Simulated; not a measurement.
# Al2P+ (quintet): the correlation ladder, def2-QZVPP

How much of the correlation energy of Al2P+ (quintet) does each wave-function method recover here?

Method: def2-QZVPP, core rule «outside noble gas», up to 15 orbitals frozen; program: unnamed code, Gaussian basis.

To be run: UHF; ROHF; CCSD(T) on UHF.

6 further runs of the same task are left out: 6 set aside as unsound or not needed.

## 1. The system

The geometry is a PBE0/def2-TZVP stationary point (not a proven minimum) of the parent state, kept for this charge and spin.

3 atoms, charge 1, spin multiplicity 5.

Atoms are counted from 1 here; the program's logs count them from 0.

Bond lengths: Al1–P2 2.259 Å, Al1–Al3 2.665 Å, P2–Al3 2.259 Å. Angles: P2–Al1–Al3 53.9°, Al1–P2–Al3 72.3°, Al1–Al3–P2 53.9°.

In the tables R marks a restricted open-shell determinant and U an unrestricted one; energies count from the table's Hartree-Fock row.

## 2. UHF

Contents of in.yaml:

```yaml
crystal:
  periodic: [false, false, false]
  atoms:
    - {symbol: Al, position_ang: [0.000000, -0.665301, -1.332700]}
    - {symbol: P, position_ang: [0.000000, 1.159099, 0.000000]}
    - {symbol: Al, position_ang: [0.000000, -0.665301, 1.332700]}
basis:
  gaussian: {orbitals: "def2-QZVPP.json"}
total_charge: 1
magnetization: {spin_polarized: true, initial_magnetization: 4}
hamiltonian: {xc: hf}
output: {orbitals: {seedname: orbitals}}
```

The run is started by

```bash
$ dft run in.yaml --threads 1 --pin off --events-out ev --progress --plain --max-ram 2393MiB
```

The program printed:

```text
Functional definition: HF
  name "HF"
  cite "Fock, Z. Phys. 61, 126 (1930) doi:10.1007/BF01340294"
  parent pbe
  exchange = exact_x
  correlation = 0
1327 factors; their error is unknown
mean field evaluation 1: about -22428.4899 eV, gradient 1.5e1 eV
mean field evaluation 2: about -22429.9300 eV, gradient 7.3e0 eV
mean field evaluation 4: about -22430.4680 eV, gradient 1.2e0 eV
mean field evaluation 8: about -22430.5497 eV, gradient 1.7e-1 eV
mean field evaluation 16: about -22428.6261 eV, gradient 1.5e1 eV
mean field evaluation 32: about -22429.1822 eV, gradient 3.7e0 eV
mean field evaluation 64: about -22430.5497 eV, gradient 1.7e-1 eV
mean field -22430.68714045 eV, -824.3125483459 hartree, gradient 2.2e-5 eV, S^2 6.028500; 0 other end points of the search recorded, 0 dependent functions left out
reference -22430.68714045 eV, -824.3125483459 hartree; 22, 18 occupied and 188, 192 virtual orbitals, 1327 factors
Total energy: -22430.68714045 eV, -824.3125483459 hartree
```

Run time: 38 s. Hardware: 1 thread of Arm Neoverse N1, shared host; peak memory 0.57 GiB.

From the report: ⟨S²⟩ of the determinant 6.028 (pure quintet: 6.00).

## 3. ROHF

in.yaml: that of step 2 with these lines changed.

```diff
@@ -9,3 +9,3 @@
 total_charge: 1
-magnetization: {spin_polarized: true, initial_magnetization: 4}
+magnetization: {spin_polarized: false, initial_magnetization: 4}
 hamiltonian: {xc: hf}
```

Same command.

The program printed:

```text
Functional definition: HF
  name "HF"
  cite "Fock, Z. Phys. 61, 126 (1930) doi:10.1007/BF01340294"
  parent pbe
  exchange = exact_x
  correlation = 0
1327 factors; their error is unknown
mean field evaluation 1: about -22428.8345 eV, gradient 1.6e1 eV
mean field evaluation 2: about -22429.5152 eV, gradient 1.0e1 eV
mean field evaluation 4: about -22430.2478 eV, gradient 1.5e0 eV
mean field evaluation 8: about -22430.3526 eV, gradient 1.9e-1 eV
mean field evaluation 16: about -22428.9705 eV, gradient 1.6e1 eV
mean field evaluation 32: about -22429.5083 eV, gradient 3.1e0 eV
mean field evaluation 64: about -22430.3527 eV, gradient 1.8e-1 eV
mean field -22430.49027781 eV, -824.3053137772 hartree, gradient 1.3e-5 eV, S^2 6.000000; 0 other end points of the search recorded, 0 dependent functions left out
reference -22430.49027781 eV, -824.3053137772 hartree; 22, 18 occupied and 188, 192 virtual orbitals, 1327 factors
Total energy: -22430.49027781 eV, -824.3053137772 hartree
```

Run time: 31 s. Hardware: 1 thread of Arm Neoverse N1, shared host; peak memory 0.54 GiB.

## 4. CCSD(T) on UHF

in.yaml: that of step 3 with these lines changed.

```diff
@@ -9,4 +9,3 @@
 total_charge: 1
-magnetization: {spin_polarized: false, initial_magnetization: 4}
-hamiltonian: {xc: hf}
-output: {orbitals: {seedname: orbitals}}
+magnetization: {spin_polarized: true, initial_magnetization: 4}
+correlation: {method: ccsd_t, electrons: outside_noble_gas}
```

The run is started by

```bash
$ dft run in.yaml --threads 4 --pin off --events-out ev --progress --plain --max-ram 9574MiB
```

The program printed (excerpt; [...] marks lines left out):

```text
Functional definition: HF
  name "HF"
  cite "Fock, Z. Phys. 61, 126 (1930) doi:10.1007/BF01340294"
  parent pbe
[...]
1245 factors; integrals over basis functions are off by at most 6.1e-4 eV
[...]
mean field -22430.68760508 eV, -824.3125654205 hartree, gradient 1.4e-6 eV, S^2 6.028500; 9 other end points of the search recorded, 0 dependent functions left out
determinant -22430.68760508 eV, -824.3125654205 hartree, with singles and doubles -22437.12481050 eV, -824.5491283565 hartree
determinant -22429.39134788 eV, -824.2649288470 hartree, with singles and doubles -22435.87808257 eV, -824.5033119500 hartree
determinant -22428.90606791 eV, -824.2470951371 hartree, with singles and doubles -22435.25866738 eV, -824.4805488617 hartree
determinant -22428.46283844 eV, -824.2308067545 hartree, with singles and doubles -22434.68165281 eV, -824.4593439675 hartree
determinant -22428.44928407 eV, -824.2303086405 hartree, with singles and doubles -22435.02015819 eV, -824.4717838107 hartree
determinant -22427.71167234 eV, -824.2032019094 hartree, with singles and doubles -22434.09403868 eV, -824.4377495465 hartree
determinant -22427.65693195 eV, -824.2011902372 hartree, with singles and doubles -22434.14284501 eV, -824.4395431458 hartree
15 core orbitals not correlated: weight in the atoms' cores, before any rotation towards them, 1.000 or more for the frozen orbitals, at most 0.000 for the correlated occupied ones
reference -22430.68760508 eV, -824.3125654205 hartree; 7, 3 occupied and 188, 192 virtual orbitals, 1245 factors
second order -5.56624707 eV of doubles, -0.00000000 eV of singles
cycle   1  -6.25372879 eV  change   -4.0e-1 eV  update   2.6e-2
[...]
cycle  10  -6.28440136 eV  change    4.9e-6 eV  update   6.7e-6
perturbative correction -0.43507282 eV, -0.0159886313 hartree
Total energy: -22437.40707926 eV, -824.5595015419 hartree
```

Wall time 52 s (4 threads of Arm Neoverse N1, shared host); peak memory 2.7 GiB.

From the report: ⟨S²⟩ of the determinant 6.028 (pure quintet: 6.00); correlation -6.7195 eV; T1 0.031; largest double amplitude 0.04.

## 5. Misses and costs

No level here is safe as a reference; UCCSD(T) serves as a yardstick only. 

| method | energy from the lowest ROHF (meV) | from UCCSD(T) (meV) | time |
| --- | --- | --- | --- |
| ROHF | 0.0 | +6916.8 |  |
| UHF | -197.3 | +6719.5 |  |
| UMP2 | -5763.6 | +1153.2 |  |
| UCCSD | -6481.7 | +435.1 |  |
| UCCSD(T) | -6916.8 | 0 | 52 s |

## 6. Results

| quantity | value |
| --- | --- |
| UCCSD(T) from the ROHF energy | -6.9168 eV |
| UMP2 from UCCSD(T) | +1153.2 meV |
